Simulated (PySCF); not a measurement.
# OCS (carbonyl sulfide): levels of theory compared

Aim: a comparison of 4 runs (HF/3-21G, PBE0/def2-SVP, B3LYP/aug-cc-pVDZ, MP2/6-31G*) of OCS (carbonyl sulfide). Input form: a Python script.

The calculation is run with PySCF 2.14.0.

**Experimental background.**

Microwave absorption spectroscopy gives ground-state bond lengths of $116 \pm 2$ pm for O–C and $156 \pm 3$ pm for C–S, quoted from earlier work [4]. These margins are unusually wide for microwave work on so small a molecule.

Laser-induced electron diffraction images the molecule within femtoseconds of ionization. For a cold beam of nearly pure ground-state OCS, a fit of scattering theory to the data gives $115 \pm 3$ pm for O–C and $155 \pm 4$ pm for C–S [4]. Both agree with the microwave values within the uncertainties. Freeing the O–S distance in the fit gives 270 pm, which the source takes as a linear molecule without sign of stretching [4].

Infrared spectroscopy of ices gives band positions for OCS in condensed surroundings. The C–O stretch lies at $2049\ \mathrm{cm^{-1}}$ in solid OCS on compact amorphous solid water at 10 K [2], and near $2040\ \mathrm{cm^{-1}}$ for OCS formed in irradiated CO:H$_2$S ice at 6 and 25 K [3]. In irradiated $^{13}$C$^{18}$O:CS$_2$ ice at 7 K, $^{18}$O$^{13}$CS is clearly identified at $1955\ \mathrm{cm^{-1}}$, whereas the $^{18}$OCS feature at $2009\ \mathrm{cm^{-1}}$ overlaps with C$_3$S$_2$ bands [3]. A band at $860\ \mathrm{cm^{-1}}$, seen when OCS and H atoms are codeposited on the water ice at 10 K, is assigned to the C–S stretch [2]. A harmonic calculation on the free molecule should place the C–O stretch higher, because anharmonicity lowers the fundamental by roughly $30\ \mathrm{cm^{-1}}$ and the ice lowers it further.

Infrared measurements in liquid argon give complexation enthalpies, from which energies for the isolated tetrel-bonded complexes are derived with large computed solvation, thermal and zero-point corrections: $-14.1 \pm 0.9$ kJ/mol with trimethylamine and $-13.6 \pm 1.2$ kJ/mol with dimethyl ether [1]. The difference lies within the uncertainties.

The experimental dipole moment, quoted from earlier work, is 0.715 D, described as pointing from O to S [1].

Sources

[1] "A Combined Experimental/Quantum-Chemical Study of Tetrel, Pnictogen, and Chalcogen Bonds of Linear Triatomic Molecules" (2021, doi:10.3390/molecules26226767)
[2] "Successive H-atom addition to solid OCS on compact amorphous solid water" (2021, arXiv:2109.02296)
[3] "Ice origins of OCS and chemistry of CS2-bearing ice mantles" (2024, arXiv:2410.07736)
[4] "Atomic-resolution imaging of carbonyl sulfide by laser-induced electron diffraction" (2019, arXiv:1905.03541)

The runs below aren't set against these values.

### 1 The system as given

OCS has 3 atoms, charge 0, and is taken as a singlet. SMILES: `O=C=S`. The shape is that of a PBE0-D4/def2-TZVP optimisation.

Bond lengths: O1–C2 1.152 Å, C2–S3 1.558 Å. Angles: O1–C2–S3 180.0°.

### 2 Energy and forces at HF/3-21G (run 1)

The input, input.py:

```python
from pyscf import gto

mol = gto.Mole()
mol.atom = [
    ('O', (0.921990, 0.684410, 0.582150)),
    ('C', (0.096740, 0.071800, 0.061080)),
    ('S', (-1.018720, -0.756210, -0.643230)),
]
mol.verbose = 4
mol.max_memory = 1860
mol.basis = '3-21g'
mol.build()

myscf = mol.RHF()
myscf.conv_tol = 1e-10
myscf.kernel()
if not myscf.converged:
    myscf = myscf.newton().run(myscf.mo_coeff, myscf.mo_occ)

e_final = myscf.e_tot
print('Final energy', e_final)
grad = myscf.nuc_grad_method().kernel()
myscf.analyze()
```

Run with:

```console
$ OMP_NUM_THREADS=1 python input.py
```

Standard output:

```text
PySCF version 2.14.0

[INPUT] num. atoms = 3
[INPUT] num. electrons = 30
[INPUT] charge = 0
[INPUT] spin (= nelec alpha-beta = 2S) = 0
[INPUT] symmetry False subgroup None
[INPUT] Mole.unit = angstrom
[INPUT] Symbol           X                Y                Z      unit          X                Y                Z       unit  Magmom
[INPUT]  1 O      0.921990000000   0.684410000000   0.582150000000 AA    1.742308589588   1.293347456914   1.100104063416 Bohr   0.0
[INPUT]  2 C      0.096740000000   0.071800000000   0.061080000000 AA    0.182812105290   0.135682335744   0.115424471688 Bohr   0.0
[INPUT]  3 S     -1.018720000000  -0.756210000000  -0.643230000000 AA   -1.925101797617  -1.429029792657  -1.215528535104 Bohr   0.0

[... 59 lines left out ...]
Nuclear Repulsion Energy =              79.654995931445384
[... 6 lines left out ...]
MO #1   energy= -91.3511396374329  occ= 2
[... 4 lines left out ...]
MO #6   energy= -6.62189012382483  occ= 2
[... 4 lines left out ...]
MO #11  energy= -0.678117083911282 occ= 2
[... 4 lines left out ...]
MO #16  energy= 0.123073915973957  occ= 0
[... 4 lines left out ...]
MO #21  energy= 0.693410446771789  occ= 0
[... 4 lines left out ...]
MO #26  energy= 1.10588234788149   occ= 0
[... 4 lines left out ...]
MO #31  energy= 3.65031980057243   occ= 0
[... 37 lines left out ...]
Dipole moment(X, Y, Z, Debye):  0.04960,  0.03679,  0.03132
```

Run time: 0.7 s. Hardware: 1 thread of Arm Neoverse V2, shared host; peak memory 0.12 GiB.

### 3 Energy and forces at PBE0/def2-SVP (run 2)

The input, job.py:

```python
# O=C=S
import pyscf.grad
from pyscf import gto, dft

mol = gto.M(
    atom='''
O      1.742309     1.293347     1.100104
C      0.182812     0.135682     0.115424
S     -1.925102    -1.429030    -1.215529
''',
    max_memory=1860,
    basis='def2-svp',
    spin=0,
    verbose=3,
    unit='bohr',
)

mf = dft.RKS(mol, xc='pbe0')
mf.conv_tol = 1e-10
mf.grids.level = 5
mf.kernel()
if not mf.converged:
    mf = mf.newton().run(mf.mo_coeff, mf.mo_occ)

e_final = mf.e_tot
print(f'total energy: {e_final:.8f} hartree')
grad = mf.Gradients().kernel()
mf.analyze()
```

Run with:

```console
$ OMP_NUM_THREADS=1 python job.py
```

Standard output:

```text
converged SCF energy = -511.066337287292
total energy: -511.06633729 hartree
--------------- RKS gradients ---------------
         x                y                z
0 O    -0.0069866478    -0.0051853091    -0.0044113464
1 C     0.0020577625     0.0015249736     0.0012990060
2 S     0.0049281013     0.0036598240     0.0031115039
----------------------------------------------
**** MO energy ****
MO #1   energy= -89.0362675944066  occ= 2
MO #2   energy= -19.3001101902501  occ= 2
MO #3   energy= -10.3954520974124  occ= 2
MO #4   energy= -8.03993051232557  occ= 2
MO #5   energy= -5.98226780809577  occ= 2
MO #6   energy= -5.97506124645907  occ= 2
MO #7   energy= -5.97506119860302  occ= 2
MO #8   energy= -1.16535929163795  occ= 2
MO #9   energy= -0.848220847016738 occ= 2
MO #10  energy= -0.56385979264771  occ= 2
MO #11  energy= -0.499432079433845 occ= 2
MO #12  energy= -0.499432053391398 occ= 2
MO #13  energy= -0.484553790911383 occ= 2
MO #14  energy= -0.31591778102996  occ= 2
MO #15  energy= -0.315917725533677 occ= 2
MO #16  energy= -0.0201777339159099 occ= 0
MO #17  energy= -0.0201777236100055 occ= 0
MO #18  energy= 0.0800380481340213 occ= 0
MO #19  energy= 0.183734022289352  occ= 0
MO #20  energy= 0.406726075545309  occ= 0
MO #21  energy= 0.467379282766477  occ= 0
MO #22  energy= 0.467379302999949  occ= 0
MO #23  energy= 0.531547445560662  occ= 0
MO #24  energy= 0.637261198752287  occ= 0
MO #25  energy= 0.637261392637948  occ= 0
MO #26  energy= 0.641402964334229  occ= 0
MO #27  energy= 0.652089772360098  occ= 0
MO #28  energy= 0.652089910165535  occ= 0
MO #29  energy= 0.777188940602849  occ= 0
MO #30  energy= 0.777188965531137  occ= 0
MO #31  energy= 0.846632211267622  occ= 0
MO #32  energy= 0.955626953659523  occ= 0
MO #33  energy= 1.05000963673437   occ= 0
MO #34  energy= 1.05000967287148   occ= 0
MO #35  energy= 1.29120156518873   occ= 0
MO #36  energy= 1.45287142305783   occ= 0
MO #37  energy= 1.57937097947152   occ= 0
MO #38  energy= 1.57937103739517   occ= 0
MO #39  energy= 1.75175545411171   occ= 0
MO #40  energy= 1.7517554935719    occ= 0
MO #41  energy= 2.61364306594097   occ= 0
MO #42  energy= 2.61364310351003   occ= 0
MO #43  energy= 2.78750166509751   occ= 0
MO #44  energy= 3.17783427434254   occ= 0
MO #45  energy= 3.17783432621249   occ= 0
MO #46  energy= 3.65797346138986   occ= 0
 ** Mulliken atomic charges  **
charge of    0O =     -0.24027
charge of    1C =      0.26249
charge of    2S =     -0.02223
Dipole moment(X, Y, Z, Debye): -0.38279, -0.28416, -0.24169
```

Wall time 5.1 s (1 thread of Arm Neoverse V2, shared host); peak memory 0.48 GiB.

Run 3 isn't shown in full; the table further down has it.

### 4 Energy and gradient at MP2/6-31G(d) (spherical functions) (run 4)

The input, calc.py:

```python
from pyscf import gto, scf, mp

mol = gto.M(
    atom='''
O      1.742309     1.293347     1.100104
C      0.182812     0.135682     0.115424
S     -1.925102    -1.429030    -1.215529
''',
    basis='6-31g*',
    verbose=3,
    unit='bohr',
    spin=0,
    charge=0,
    max_memory=1860,
)

mf = scf.RHF(mol)
mf.conv_tol = 1e-10
mf.kernel()
if not mf.converged:
    mf = mf.newton().run(mf.mo_coeff, mf.mo_occ)

pt = mp.MP2(mf, frozen=7).run()
energy = pt.e_tot
print('Final energy', energy)
grad = pt.nuc_grad_method().kernel()
mf.analyze()
```

Run with:

```console
$ OMP_NUM_THREADS=1 python calc.py
```

Standard output:

```text
converged SCF energy = -510.257927185613
E(RMP2) = -510.676963897926  E_corr = -0.419036712313162
E(SCS-RMP2) = -510.659340004729  E_corr = -0.401412819116415
Final energy -510.67696389792627
--------------- RMP2 gradients ---------------
         x                y                z
0 O    -0.0433876692    -0.0322066600    -0.0273952997
1 C     0.0348037717     0.0258337605     0.0219753222
2 S     0.0085838976     0.0063728995     0.0054199776
----------------------------------------------
**** MO energy ****
MO #1   energy= -91.9741257458028  occ= 2
MO #2   energy= -20.6726529946632  occ= 2
MO #3   energy= -11.4465938091021  occ= 2
MO #4   energy= -8.99210898983454  occ= 2
MO #5   energy= -6.67496910166773  occ= 2
MO #6   energy= -6.67071709526221  occ= 2
MO #7   energy= -6.67071709526221  occ= 2
MO #8   energy= -1.51573855870528  occ= 2
MO #9   energy= -1.09776860286111  occ= 2
MO #10  energy= -0.778953863338686 occ= 2
MO #11  energy= -0.663246001341498 occ= 2
MO #12  energy= -0.663246001340484 occ= 2
MO #13  energy= -0.635221484359643 occ= 2
MO #14  energy= -0.418665489975693 occ= 2
MO #15  energy= -0.418665489971531 occ= 2
MO #16  energy= 0.124381451004047  occ= 0
MO #17  energy= 0.124381451095469  occ= 0
MO #18  energy= 0.216338536348402  occ= 0
MO #19  energy= 0.260525146551448  occ= 0
MO #20  energy= 0.483181381967952  occ= 0
MO #21  energy= 0.513069248323586  occ= 0
MO #22  energy= 0.513069248328334  occ= 0
MO #23  energy= 0.714883755602588  occ= 0
MO #24  energy= 0.734247144193128  occ= 0
MO #25  energy= 0.734247144213315  occ= 0
MO #26  energy= 0.896514703897751  occ= 0
MO #27  energy= 1.0083067743421    occ= 0
MO #28  energy= 1.00830677434211   occ= 0
MO #29  energy= 1.03177003588705   occ= 0
MO #30  energy= 1.03177003589578   occ= 0
MO #31  energy= 1.04504751076396   occ= 0
MO #32  energy= 1.25265445761409   occ= 0
MO #33  energy= 1.2537773760152    occ= 0
MO #34  energy= 1.25377738083574   occ= 0
MO #35  energy= 1.53436544093264   occ= 0
MO #36  energy= 1.71871359148517   occ= 0
MO #37  energy= 1.71871359148518   occ= 0
MO #38  energy= 1.89856682776188   occ= 0
MO #39  energy= 1.89856682810713   occ= 0
MO #40  energy= 1.96481622540338   occ= 0
MO #41  energy= 2.21736753061727   occ= 0
MO #42  energy= 2.21736753061729   occ= 0
MO #43  energy= 2.94264731656769   occ= 0
MO #44  energy= 2.94264731666174   occ= 0
MO #45  energy= 3.1977500136995    occ= 0
MO #46  energy= 3.40689642596903   occ= 0
 ** Mulliken atomic charges  **
charge of    0O =     -0.31373
charge of    1C =      0.39893
charge of    2S =     -0.08519
Dipole moment(X, Y, Z, Debye): -0.31654, -0.23500, -0.19987
```

It took 1.9 s on 1 thread of Arm Neoverse V2, shared host; peak memory 0.17 GiB.

### 5 Overview of the runs

```
run                             level  integration grid  frozen core orbitals  energy (Eh)  dipole moment (D) of the reference  HOMO energy (eV)  LUMO energy (eV)  wall time
  1                          HF/3-21G                 –                     –  -507.663656                                0.07            -11.35              3.35      0.7 s
  2                     PBE0/def2-SVP                 5                     –  -511.066337                                0.53             -8.60             -0.55      5.1 s
  3                 B3LYP/aug-cc-pVDZ                 5                     –  -511.575687                                0.73             -8.46             -1.10      9.6 s
  4  MP2/6-31G* (spherical functions)                 –                     7  -510.676964                                0.44            -11.39              3.38      1.9 s
```

### 6 Outcome

| quantity | value |
| --- | --- |
| run 4: total energy | -510.67696 Eh |
| run 4: dipole moment (Hartree–Fock density) | 0.44 D |
| run 4: HOMO energy (Hartree–Fock orbitals) | -11.39 eV |
| run 4: LUMO energy (Hartree–Fock orbitals) | 3.38 eV |
| run 4: HOMO–LUMO gap (Hartree–Fock orbitals) | 14.78 eV |
| run 4: correlation energy (7 core orbitals frozen) | -419.0 mEh |
| run 4: largest force on an atom | 3.115 eV/Å |

**Reading.** Over runs 1, 2, 3 the dipole moment (its size) runs from 0.07 D (HF/3-21G) to 0.73 D (B3LYP/aug-cc-pVDZ). The two ends differ in method and basis. The two dipoles point in opposite directions. Over runs 1, 2, 3 the HOMO–LUMO gap runs from 7.36 eV (B3LYP/aug-cc-pVDZ) to 14.70 eV (HF/3-21G). Totals of different functionals can't be ranked against each other. All runs together took 17 s, the longest 9.6 s.
